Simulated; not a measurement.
# CH3N (triplet): trial inputs and their diagnosis at a displaced geometry (v2), part 2 of 2

Gaussian basis; the settings change from run to run.

### Step 3. Attempt 2

The input, in.yaml:

```yaml
crystal:
  periodic: [false, false, false]
  atoms:
    - {symbol: N, position_ang: [-1.307946, 0.020354, 0.008233]}
    - {symbol: C, position_ang: [1.032252, 0.011193, 0.005257]}
    - {symbol: H, position_ang: [1.900430, -1.999987, -0.007549]}
    - {symbol: H, position_ang: [2.100672, 0.818127, 1.695072]}
    - {symbol: H, position_ang: [1.874187, 0.765623, -1.864584]}
basis:
  gaussian: {orbitals: 6-31G}
magnetization: {spin_polarized: false, initial_magnetization: 2}
correlation: {method: bccd, electrons: outside_noble_gas}
accuracy: high
scf: {omitted_lower_state_checks: [cluster_reference]}
```

The run is started by

```
dft run in.yaml --threads 1 --pin off --events-out ev --progress --plain --max-ram 2393MiB
```

The program printed:

```text
Functional definition: HF
  name "HF"
  cite "Fock, Z. Phys. 61, 126 (1930) doi:10.1007/BF01340294"
  parent pbe
  exchange = exact_x
  correlation = 0
these checks for a lower state are left out or cut short: cluster_reference
599 factors; integrals over basis functions are off by at most 2.4e-9 eV
mean field evaluation 1: about -2532.4996 eV, gradient 2.8e1 eV
mean field evaluation 2: about -2532.4987 eV, gradient 2.8e1 eV
mean field evaluation 4: about -2538.1503 eV, gradient 8.5e0 eV
mean field evaluation 8: about -2538.7297 eV, gradient 1.2e0 eV
mean field evaluation 16: about -2538.7510 eV, gradient 5.2e-7 eV
mean field evaluation 32: about -2538.5528 eV, gradient 2.8e-3 eV
mean field evaluation 64: about -2538.6502 eV, gradient 8.8e-2 eV
mean field evaluation 96: about -2538.5095 eV, gradient 1.7e0 eV
mean field -2538.75097643 eV, -93.2973775565 hartree, gradient 1.7e-8 eV, S^2 2.000000; 6 other end points of the search recorded, 0 dependent functions left out
2 core orbitals not correlated: weight in the atoms' cores, before any rotation towards them, 1.000 or more for the frozen orbitals, at most 0.000 for the correlated occupied ones
reference -2538.75097643 eV, -93.2973775565 hartree; 7, 5 occupied and 15, 17 virtual orbitals, 599 factors
second order -7.15958741 eV of doubles, -0.07694976 eV of singles
cycle   1  -7.65547710 eV  change   -4.1e-1 eV  update   2.3e-1
cycle   2  -8.57681647 eV  change   -9.2e-1 eV  update   1.7e-1
cycle   3  -9.35421428 eV  change   -7.8e-1 eV  update   1.0e-1
cycle   4  -9.44305041 eV  change   -8.9e-2 eV  update   6.8e-2
cycle   5  -9.72551898 eV  change   -2.8e-1 eV  update   6.0e-2
cycle   6  -9.86710581 eV  change   -1.4e-1 eV  update   4.1e-2
cycle   7  -9.73979622 eV  change    1.3e-1 eV  update   2.9e-2
cycle   8  -9.83614717 eV  change   -9.6e-2 eV  update   2.6e-2
cycle   9  -9.82978686 eV  change    6.4e-3 eV  update   2.0e-2
cycle  10  -9.84890405 eV  change   -1.9e-2 eV  update   1.8e-2
cycle  11  -9.89000137 eV  change   -4.1e-2 eV  update   1.8e-2
cycle  12  -9.91501586 eV  change   -2.5e-2 eV  update   1.7e-2
cycle  13  -9.95942028 eV  change   -4.4e-2 eV  update   1.6e-2
cycle  14  -9.96812030 eV  change   -8.7e-3 eV  update   1.6e-2
cycle  15  -9.96832184 eV  change   -2.0e-4 eV  update   1.6e-2
cycle  16  -9.98318958 eV  change   -1.5e-2 eV  update   1.5e-2
cycle  17  -9.96618995 eV  change    1.7e-2 eV  update   1.5e-2
cycle  18  -9.97311829 eV  change   -6.9e-3 eV  update   1.6e-2
cycle  19  -9.95744772 eV  change    1.6e-2 eV  update   1.6e-2
cycle  20  -9.97294477 eV  change   -1.5e-2 eV  update   1.6e-2
cycle  21  -9.99363683 eV  change   -2.1e-2 eV  update   1.5e-2
cycle  22  -10.01319300 eV  change   -2.0e-2 eV  update   1.4e-2
cycle  23  -10.00107011 eV  change    1.2e-2 eV  update   1.3e-2
cycle  24  -10.01169061 eV  change   -1.1e-2 eV  update   1.3e-2
cycle  25  -10.00539287 eV  change    6.3e-3 eV  update   1.3e-2
cycle  26  -9.99621832 eV  change    9.2e-3 eV  update   1.3e-2
cycle  27  -9.99155538 eV  change    4.7e-3 eV  update   1.2e-2
cycle  28  -10.00560232 eV  change   -1.4e-2 eV  update   1.2e-2
cycle  29  -10.01275424 eV  change   -7.2e-3 eV  update   1.2e-2
cycle  30  -10.00539111 eV  change    7.4e-3 eV  update   1.3e-2
cycle  31  -9.98628669 eV  change    1.9e-2 eV  update   1.2e-2
cycle  32  -9.98471126 eV  change    1.6e-3 eV  update   1.2e-2
cycle  33  -9.97158630 eV  change    1.3e-2 eV  update   1.2e-2
cycle  34  -9.96357465 eV  change    8.0e-3 eV  update   1.2e-2
cycle  35  -9.96345661 eV  change    1.2e-4 eV  update   1.2e-2
cycle  36  -9.95220008 eV  change    1.1e-2 eV  update   1.2e-2
cycle  37  -9.95509407 eV  change   -2.9e-3 eV  update   1.1e-2
cycle  38  -9.94635291 eV  change    8.7e-3 eV  update   1.1e-2
cycle  39  -9.95602305 eV  change   -9.7e-3 eV  update   1.1e-2
cycle  40  -9.95306155 eV  change    3.0e-3 eV  update   1.1e-2
cycle  41  -9.93531555 eV  change    1.8e-2 eV  update   1.1e-2
cycle  42  -9.93817923 eV  change   -2.9e-3 eV  update   1.1e-2
cycle  43  -9.91733339 eV  change    2.1e-2 eV  update   1.1e-2
cycle  44  -9.91931755 eV  change   -2.0e-3 eV  update   1.0e-2
cycle  45  -9.91774180 eV  change    1.6e-3 eV  update   1.0e-2
cycle  46  -9.91734360 eV  change    4.0e-4 eV  update   1.0e-2
cycle  47  -9.91674552 eV  change    6.0e-4 eV  update   1.0e-2
cycle  48  -9.91425321 eV  change    2.5e-3 eV  update   1.0e-2
cycle  49  -9.90861764 eV  change    5.6e-3 eV  update   9.6e-3
cycle  50  -9.89832062 eV  change    1.0e-2 eV  update   9.4e-3
cycle  51  -9.88882161 eV  change    9.5e-3 eV  update   9.1e-3
cycle  52  -9.88763411 eV  change    1.2e-3 eV  update   9.0e-3
cycle  53  -9.90102158 eV  change   -1.3e-2 eV  update   9.2e-3
cycle  54  -9.89139400 eV  change    9.6e-3 eV  update   9.2e-3
cycle  55  -9.88751360 eV  change    3.9e-3 eV  update   8.8e-3
cycle  56  -9.89299178 eV  change   -5.5e-3 eV  update   8.6e-3
cycle  57  -9.88044238 eV  change    1.3e-2 eV  update   8.6e-3
cycle  58  -9.86839418 eV  change    1.2e-2 eV  update   7.9e-3
cycle  59  -9.87937520 eV  change   -1.1e-2 eV  update   7.1e-3
cycle  60  -9.86594943 eV  change    1.3e-2 eV  update   8.9e-3
cycle  61  -9.88660395 eV  change   -2.1e-2 eV  update   6.7e-3
cycle  62  -9.87751059 eV  change    9.1e-3 eV  update   7.3e-3
cycle  63  -10.00813541 eV  change   -1.3e-1 eV  update   7.2e-3
cycle  64  -9.91896344 eV  change    8.9e-2 eV  update   2.8e-2
cycle  65  -9.98532540 eV  change   -6.6e-2 eV  update   9.4e-3
cycle  66  -10.07824360 eV  change   -9.3e-2 eV  update   1.4e-2
cycle  67  -10.08992985 eV  change   -1.2e-2 eV  update   2.0e-2
cycle  68  -10.09298493 eV  change   -3.1e-3 eV  update   2.1e-2
cycle  69  -10.07802246 eV  change    1.5e-2 eV  update   2.2e-2
cycle  70  -10.06625822 eV  change    1.2e-2 eV  update   2.2e-2
cycle  71  -10.04452781 eV  change    2.2e-2 eV  update   2.1e-2
cycle  72  -10.19770533 eV  change   -1.5e-1 eV  update   1.8e-2
cycle  73  -9.98931601 eV  change    2.1e-1 eV  update   3.0e-2
cycle  74  -10.12903506 eV  change   -1.4e-1 eV  update   2.2e-2
cycle  75  -10.63574111 eV  change   -5.1e-1 eV  update   2.7e-2
cycle  76  -10.06472758 eV  change    5.7e-1 eV  update   6.9e-2
cycle  77  -10.08269926 eV  change   -1.8e-2 eV  update   2.0e-2
cycle  78  -10.15852469 eV  change   -7.6e-2 eV  update   2.1e-2
cycle  79  -9.96700055 eV  change    1.9e-1 eV  update   2.8e-2
cycle  80  -9.96662482 eV  change    3.8e-4 eV  update   1.3e-2
cycle  81  -9.84413681 eV  change    1.2e-1 eV  update   1.2e-2
cycle  82  -9.81666159 eV  change    2.7e-2 eV  update   8.1e-3
cycle  83  -9.82904913 eV  change   -1.2e-2 eV  update   9.0e-3
cycle  84  -9.85111826 eV  change   -2.2e-2 eV  update   8.1e-3
cycle  85  -9.84407752 eV  change    7.0e-3 eV  update   7.9e-3
cycle  86  -9.86487464 eV  change   -2.1e-2 eV  update   9.0e-3
cycle  87  -9.91485489 eV  change   -5.0e-2 eV  update   9.8e-3
cycle  88  -10.10777487 eV  change   -1.9e-1 eV  update   8.0e-3
cycle  89  -10.28375875 eV  change   -1.8e-1 eV  update   3.6e-2
cycle  90  -10.42929752 eV  change   -1.5e-1 eV  update   3.7e-2
cycle  91  -10.08847378 eV  change    3.4e-1 eV  update   4.5e-2
cycle  92  -10.20019535 eV  change   -1.1e-1 eV  update   1.8e-2
cycle  93  -10.39121273 eV  change   -1.9e-1 eV  update   2.4e-2
cycle  94  -10.14646571 eV  change    2.4e-1 eV  update   3.8e-2
cycle  95  -10.22561913 eV  change   -7.9e-2 eV  update   2.0e-2
cycle  96  -10.13915145 eV  change    8.6e-2 eV  update   2.6e-2
cycle  97  -10.73070954 eV  change   -5.9e-1 eV  update   2.0e-2
cycle  98  -9.93030308 eV  change    8.0e-1 eV  update   6.7e-2
cycle  99  -9.85487852 eV  change    7.5e-2 eV  update   1.0e-2
cycle 100  -9.80619218 eV  change    4.9e-2 eV  update   8.8e-3
cycle 101  -9.82413898 eV  change   -1.8e-2 eV  update   1.4e-2
cycle 102  -9.83318943 eV  change   -9.1e-3 eV  update   1.2e-2
cycle 103  -9.85062376 eV  change   -1.7e-2 eV  update   1.1e-2
cycle 104  -9.81963612 eV  change    3.1e-2 eV  update   1.4e-2
cycle 105  -9.85090193 eV  change   -3.1e-2 eV  update   1.6e-2
cycle 106  -9.90753202 eV  change   -5.7e-2 eV  update   1.5e-2
cycle 107  -9.87979893 eV  change    2.8e-2 eV  update   1.4e-2
cycle 108  -9.95074918 eV  change   -7.1e-2 eV  update   8.7e-3
cycle 109  -9.96773151 eV  change   -1.7e-2 eV  update   1.2e-2
cycle 110  -9.95676808 eV  change    1.1e-2 eV  update   1.3e-2
cycle 111  -9.89460131 eV  change    6.2e-2 eV  update   1.2e-2
cycle 112  -10.01669499 eV  change   -1.2e-1 eV  update   8.7e-3
cycle 113  -9.89673924 eV  change    1.2e-1 eV  update   3.3e-2
cycle 114  -9.84038937 eV  change    5.6e-2 eV  update   1.2e-2
cycle 115  -9.99103009 eV  change   -1.5e-1 eV  update   6.9e-3
cycle 116  -10.07840095 eV  change   -8.7e-2 eV  update   1.3e-2
cycle 117  -10.11978672 eV  change   -4.1e-2 eV  update   2.0e-2
cycle 118  -10.24589346 eV  change   -1.3e-1 eV  update   2.1e-2
cycle 119  -10.21093015 eV  change    3.5e-2 eV  update   2.9e-2
cycle 120  -10.17894796 eV  change    3.2e-2 eV  update   2.6e-2
cycle 121  -10.12167062 eV  change    5.7e-2 eV  update   2.2e-2
cycle 122  -9.99519231 eV  change    1.3e-1 eV  update   1.8e-2
cycle 123  -9.75632983 eV  change    2.4e-1 eV  update   1.1e-2
cycle 124  -9.73340723 eV  change    2.3e-2 eV  update   1.5e-2
cycle 125  -9.78302133 eV  change   -5.0e-2 eV  update   2.0e-2
cycle 126  -9.84492042 eV  change   -6.2e-2 eV  update   2.3e-2
cycle 127  -9.73909497 eV  change    1.1e-1 eV  update   1.9e-2
cycle 128  -9.70513695 eV  change    3.4e-2 eV  update   2.3e-2
cycle 129  -9.72053529 eV  change   -1.5e-2 eV  update   2.2e-2
cycle 130  -9.72425236 eV  change   -3.7e-3 eV  update   2.3e-2
cycle 131  -9.85847207 eV  change   -1.3e-1 eV  update   2.2e-2
cycle 132  -9.84239260 eV  change    1.6e-2 eV  update   6.6e-3
cycle 133  -9.85400129 eV  change   -1.2e-2 eV  update   7.6e-3
cycle 134  -9.93269611 eV  change   -7.9e-2 eV  update   8.2e-3
cycle 135  -9.92867728 eV  change    4.0e-3 eV  update   1.2e-2
cycle 136  -9.95278288 eV  change   -2.4e-2 eV  update   1.1e-2
cycle 137  -9.95264123 eV  change    1.4e-4 eV  update   1.4e-2
cycle 138  -9.94838775 eV  change    4.3e-3 eV  update   1.4e-2
cycle 139  -9.99429136 eV  change   -4.6e-2 eV  update   1.3e-2
cycle 140  -10.09643769 eV  change   -1.0e-1 eV  update   1.5e-2
cycle 141  -10.07626414 eV  change    2.0e-2 eV  update   2.1e-2
cycle 142  -10.02579032 eV  change    5.0e-2 eV  update   1.9e-2
cycle 143  -9.90976834 eV  change    1.2e-1 eV  update   1.5e-2
cycle 144  -10.09350465 eV  change   -1.8e-1 eV  update   9.1e-3
cycle 145  -10.14713932 eV  change   -5.4e-2 eV  update   3.3e-2
cycle 146  -10.38397788 eV  change   -2.4e-1 eV  update   2.4e-2
cycle 147  -10.34863323 eV  change    3.5e-2 eV  update   3.9e-2
cycle 148  -10.40734800 eV  change   -5.9e-2 eV  update   3.5e-2
cycle 149  -10.35046858 eV  change    5.7e-2 eV  update   3.8e-2
cycle 150  -10.49054423 eV  change   -1.4e-1 eV  update   3.4e-2
cycle 151  -10.58978578 eV  change   -9.9e-2 eV  update   4.4e-2
cycle 152  -10.54129312 eV  change    4.8e-2 eV  update   5.2e-2
cycle 153  -10.72636612 eV  change   -1.9e-1 eV  update   4.8e-2
cycle 154  -9.78783335 eV  change    9.4e-1 eV  update   6.5e-2
cycle 155  -9.89646310 eV  change   -1.1e-1 eV  update   1.8e-2
cycle 156  -9.90149076 eV  change   -5.0e-3 eV  update   1.6e-2
cycle 157  -9.92455845 eV  change   -2.3e-2 eV  update   1.6e-2
cycle 158  -9.95391549 eV  change   -2.9e-2 eV  update   1.6e-2
cycle 159  -9.91831286 eV  change    3.6e-2 eV  update   1.5e-2
cycle 160  -9.91102293 eV  change    7.3e-3 eV  update   1.7e-2
cycle 161  -9.89037735 eV  change    2.1e-2 eV  update   1.7e-2
cycle 162  -9.92122346 eV  change   -3.1e-2 eV  update   1.7e-2
cycle 163  -9.89919755 eV  change    2.2e-2 eV  update   9.6e-3
cycle 164  -10.10131321 eV  change   -2.0e-1 eV  update   7.9e-3
cycle 165  -9.87867864 eV  change    2.2e-1 eV  update   2.9e-2
cycle 166  -9.85924020 eV  change    1.9e-2 eV  update   9.9e-3
cycle 167  -9.93634752 eV  change   -7.7e-2 eV  update   1.2e-2
cycle 168  -9.96510271 eV  change   -2.9e-2 eV  update   9.1e-3
cycle 169  -9.89085523 eV  change    7.4e-2 eV  update   1.1e-2
cycle 170  -10.11877330 eV  change   -2.3e-1 eV  update   1.1e-2
cycle 171  -9.97819401 eV  change    1.4e-1 eV  update   2.8e-2
cycle 172  -9.97891712 eV  change   -7.2e-4 eV  update   1.5e-2
cycle 173  -9.98081700 eV  change   -1.9e-3 eV  update   1.7e-2
cycle 174  -9.98932385 eV  change   -8.5e-3 eV  update   1.6e-2
cycle 175  -10.00938446 eV  change   -2.0e-2 eV  update   1.6e-2
cycle 176  -10.12499834 eV  change   -1.2e-1 eV  update   1.7e-2
cycle 177  -10.11164560 eV  change    1.3e-2 eV  update   2.5e-2
cycle 178  -10.13202314 eV  change   -2.0e-2 eV  update   2.1e-2
cycle 179  -11.20045644 eV  change    -1.1e0 eV  update   2.1e-2
cycle 180  -10.82003545 eV  change    3.8e-1 eV  update   1.2e-1
cycle 181  -10.00122262 eV  change    8.2e-1 eV  update   7.7e-2
cycle 182  -9.95117634 eV  change    5.0e-2 eV  update   1.3e-2
cycle 183  -10.08562651 eV  change   -1.3e-1 eV  update   1.1e-2
cycle 184  -9.90443521 eV  change    1.8e-1 eV  update   1.9e-2
cycle 185  -9.91557989 eV  change   -1.1e-2 eV  update   8.1e-3
cycle 186  -9.94427386 eV  change   -2.9e-2 eV  update   9.8e-3
cycle 187  -9.93874956 eV  change    5.5e-3 eV  update   1.5e-2
cycle 188  -9.92721389 eV  change    1.2e-2 eV  update   1.2e-2
cycle 189  -9.95272465 eV  change   -2.6e-2 eV  update   1.0e-2
cycle 190  -10.06062957 eV  change   -1.1e-1 eV  update   1.1e-2
cycle 191  -10.04593920 eV  change    1.5e-2 eV  update   1.9e-2
cycle 192  -10.14056270 eV  change   -9.5e-2 eV  update   1.8e-2
cycle 193  -9.96129009 eV  change    1.8e-1 eV  update   2.5e-2
cycle 194  -10.26962110 eV  change   -3.1e-1 eV  update   1.1e-2
cycle 195  -10.52706676 eV  change   -2.6e-1 eV  update   3.3e-2
cycle 196  -9.83892166 eV  change    6.9e-1 eV  update   5.5e-2
cycle 197  -9.80204095 eV  change    3.7e-2 eV  update   7.0e-3
cycle 198  -9.78456269 eV  change    1.7e-2 eV  update   9.6e-3
cycle 199  -9.77266329 eV  change    1.2e-2 eV  update   1.2e-2
cycle 200  -9.78215501 eV  change   -9.5e-3 eV  update   1.5e-2
cycle 201  -9.78408374 eV  change   -1.9e-3 eV  update   1.5e-2
cycle 202  -9.88191199 eV  change   -9.8e-2 eV  update   1.4e-2
cycle 203  -9.81080768 eV  change    7.1e-2 eV  update   1.2e-2
cycle 204  -9.88476874 eV  change   -7.4e-2 eV  update   8.4e-3
cycle 205  -9.93899327 eV  change   -5.4e-2 eV  update   7.5e-3
cycle 206  -9.98187914 eV  change   -4.3e-2 eV  update   1.5e-2
cycle 207  -9.98764592 eV  change   -5.8e-3 eV  update   1.9e-2
cycle 208  -9.98910532 eV  change   -1.5e-3 eV  update   1.9e-2
cycle 209  -9.99235283 eV  change   -3.2e-3 eV  update   1.9e-2
cycle 210  -10.00195998 eV  change   -9.6e-3 eV  update   1.9e-2
cycle 211  -10.01214710 eV  change   -1.0e-2 eV  update   2.1e-2
cycle 212  -10.00711822 eV  change    5.0e-3 eV  update   2.1e-2
cycle 213  -9.98596268 eV  change    2.1e-2 eV  update   1.5e-2
cycle 214  -10.01896395 eV  change   -3.3e-2 eV  update   1.4e-2
cycle 215  -10.05240406 eV  change   -3.3e-2 eV  update   2.3e-2
cycle 216  -10.26639602 eV  change   -2.1e-1 eV  update   2.0e-2
cycle 217  -10.32281595 eV  change   -5.6e-2 eV  update   3.4e-2
cycle 218  -10.20108604 eV  change    1.2e-1 eV  update   4.1e-2
cycle 219  -10.13327496 eV  change    6.8e-2 eV  update   2.9e-2
cycle 220  -10.27071267 eV  change   -1.4e-1 eV  update   2.5e-2
cycle 221  -10.34246129 eV  change   -7.2e-2 eV  update   3.3e-2
cycle 222  -10.39884464 eV  change   -5.6e-2 eV  update   3.8e-2
cycle 223  -10.50718859 eV  change   -1.1e-1 eV  update   4.2e-2
cycle 224  -9.79681957 eV  change    7.1e-1 eV  update   5.2e-2
cycle 225  -9.88790194 eV  change   -9.1e-2 eV  update   1.4e-2
cycle 226  -9.81049977 eV  change    7.7e-2 eV  update   1.5e-2
cycle 227  -9.86095197 eV  change   -5.0e-2 eV  update   1.4e-2
cycle 228  -9.92099657 eV  change   -6.0e-2 eV  update   1.3e-2
cycle 229  -9.93912672 eV  change   -1.8e-2 eV  update   1.3e-2
cycle 230  -10.03644599 eV  change   -9.7e-2 eV  update   9.9e-3
cycle 231  -10.03034546 eV  change    6.1e-3 eV  update   2.2e-2
cycle 232  -10.54244490 eV  change   -5.1e-1 eV  update   1.6e-2
cycle 233  -10.51102752 eV  change    3.1e-2 eV  update   5.2e-2
cycle 234  -10.53475658 eV  change   -2.4e-2 eV  update   4.8e-2
cycle 235  -10.52480608 eV  change    1.0e-2 eV  update   4.8e-2
cycle 236  -10.37246538 eV  change    1.5e-1 eV  update   4.8e-2
cycle 237  -10.63056039 eV  change   -2.6e-1 eV  update   3.6e-2
cycle 238  -10.68713152 eV  change   -5.7e-2 eV  update   5.6e-2
cycle 239  -10.96375567 eV  change   -2.8e-1 eV  update   6.1e-2
cycle 240  -9.83145681 eV  change     1.1e0 eV  update   9.1e-2
cycle 241  -9.91234074 eV  change   -8.1e-2 eV  update   1.5e-2
cycle 242  -9.94344097 eV  change   -3.1e-2 eV  update   1.5e-2
cycle 243  -10.01641573 eV  change   -7.3e-2 eV  update   1.5e-2
cycle 244  -10.00839452 eV  change    8.0e-3 eV  update   1.3e-2
cycle 245  -9.97982894 eV  change    2.9e-2 eV  update   1.3e-2
cycle 246  -9.97066779 eV  change    9.2e-3 eV  update   1.4e-2
cycle 247  -9.96404317 eV  change    6.6e-3 eV  update   1.4e-2
cycle 248  -9.86281527 eV  change    1.0e-1 eV  update   1.4e-2
cycle 249  -9.84115718 eV  change    2.2e-2 eV  update   1.6e-2
cycle 250  -9.88326938 eV  change   -4.2e-2 eV  update   1.5e-2
cycle 251  -9.85534744 eV  change    2.8e-2 eV  update   1.0e-2
cycle 252  -9.85812668 eV  change   -2.8e-3 eV  update   1.5e-2
cycle 253  -10.03921996 eV  change   -1.8e-1 eV  update   1.5e-2
cycle 254  -10.02856057 eV  change    1.1e-2 eV  update   2.1e-2
cycle 255  -10.02661443 eV  change    1.9e-3 eV  update   1.9e-2
cycle 256  -9.99024729 eV  change    3.6e-2 eV  update   1.9e-2
cycle 257  -10.12298350 eV  change   -1.3e-1 eV  update   1.5e-2
cycle 258  -10.10768720 eV  change    1.5e-2 eV  update   3.2e-2
cycle 259  -10.06315239 eV  change    4.5e-2 eV  update   2.8e-2
cycle 260  -10.07368390 eV  change   -1.1e-2 eV  update   2.1e-2
cycle 261  -10.05216034 eV  change    2.2e-2 eV  update   2.0e-2
cycle 262  -10.09972821 eV  change   -4.8e-2 eV  update   1.8e-2
cycle 263  -10.13718702 eV  change   -3.7e-2 eV  update   2.0e-2
cycle 264  -10.05480628 eV  change    8.2e-2 eV  update   2.3e-2
cycle 265  -10.03974763 eV  change    1.5e-2 eV  update   1.9e-2
cycle 266  -10.12340609 eV  change   -8.4e-2 eV  update   1.8e-2
cycle 267  -10.10048293 eV  change    2.3e-2 eV  update   2.7e-2
cycle 268  -10.18148210 eV  change   -8.1e-2 eV  update   2.8e-2
cycle 269  -10.06821147 eV  change    1.1e-1 eV  update   3.8e-2
cycle 270  -9.97112312 eV  change    9.7e-2 eV  update   2.3e-2
cycle 271  -9.97742047 eV  change   -6.3e-3 eV  update   1.2e-2
cycle 272  -9.99090328 eV  change   -1.3e-2 eV  update   1.2e-2
cycle 273  -10.00979308 eV  change   -1.9e-2 eV  update   1.2e-2
cycle 274  -10.04581635 eV  change   -3.6e-2 eV  update   1.4e-2
cycle 275  -10.05070245 eV  change   -4.9e-3 eV  update   1.8e-2
cycle 276  -10.02919281 eV  change    2.2e-2 eV  update   1.8e-2
cycle 277  -10.04654961 eV  change   -1.7e-2 eV  update   1.8e-2
cycle 278  -10.07038861 eV  change   -2.4e-2 eV  update   2.2e-2
cycle 279  -10.05102308 eV  change    1.9e-2 eV  update   2.6e-2
cycle 280  -10.20625998 eV  change   -1.6e-1 eV  update   2.1e-2
cycle 281  -10.36919004 eV  change   -1.6e-1 eV  update   3.0e-2
cycle 282  -10.19002242 eV  change    1.8e-1 eV  update   4.0e-2
cycle 283  -10.21994718 eV  change   -3.0e-2 eV  update   2.5e-2
cycle 284  -10.17628539 eV  change    4.4e-2 eV  update   2.8e-2
cycle 285  -10.35601729 eV  change   -1.8e-1 eV  update   2.5e-2
cycle 286  -10.16534944 eV  change    1.9e-1 eV  update   4.0e-2
cycle 287  -10.48500562 eV  change   -3.2e-1 eV  update   2.3e-2
cycle 288  -9.96373463 eV  change    5.2e-1 eV  update   4.8e-2
cycle 289  -9.99128704 eV  change   -2.8e-2 eV  update   1.4e-2
cycle 290  -9.99365412 eV  change   -2.4e-3 eV  update   1.4e-2
cycle 291  -9.97607735 eV  change    1.8e-2 eV  update   1.3e-2
cycle 292  -9.96269268 eV  change    1.3e-2 eV  update   1.2e-2
cycle 293  -10.02363192 eV  change   -6.1e-2 eV  update   1.3e-2
cycle 294  -10.05317271 eV  change   -3.0e-2 eV  update   1.4e-2
cycle 295  -10.01840614 eV  change    3.5e-2 eV  update   1.5e-2
cycle 296  -9.94807665 eV  change    7.0e-2 eV  update   1.3e-2
cycle 297  -9.92874000 eV  change    1.9e-2 eV  update   1.3e-2
cycle 298  -9.88314660 eV  change    4.6e-2 eV  update   1.4e-2
cycle 299  -9.96645201 eV  change   -8.3e-2 eV  update   1.6e-2
Error: not converged in 300 cycles: update norm 1.162e-2, energy change -1.806e-1 eV, smallest ratio of the change in the update to the step in singles and doubles: 1.4e-2
```

Run time: 5 s. Hardware: 1 thread of Intel Xeon at 2.60GHz, shared host.

**Diagnosis.** The run did not converge. The coordinates are scaled by the bohr-ångström factor. The shortest distance is 2.16 Å, against 1.14 Å in the geometry of step 1. Fix: restore the coordinates in ångström.

### Step 4. How the runs ended

The summary covers parts 1 to 2.

| attempt | level | ended | cause | time |
| --- | --- | --- | --- | --- |
| 1 | HF (ROHF)/cc-pVDZ | converged | far too many unpaired electrons are asked for | 0.57 s |
| 2 | BCCD on ROHF/6-31G | not converged | the coordinates are scaled by the bohr-ångström factor | 5 s |

1 converged, 1 not converged. The input that converges on a wrong geometry or spin is the dangerous one: no error points at it, so geometry and ⟨S²⟩ have to be checked.
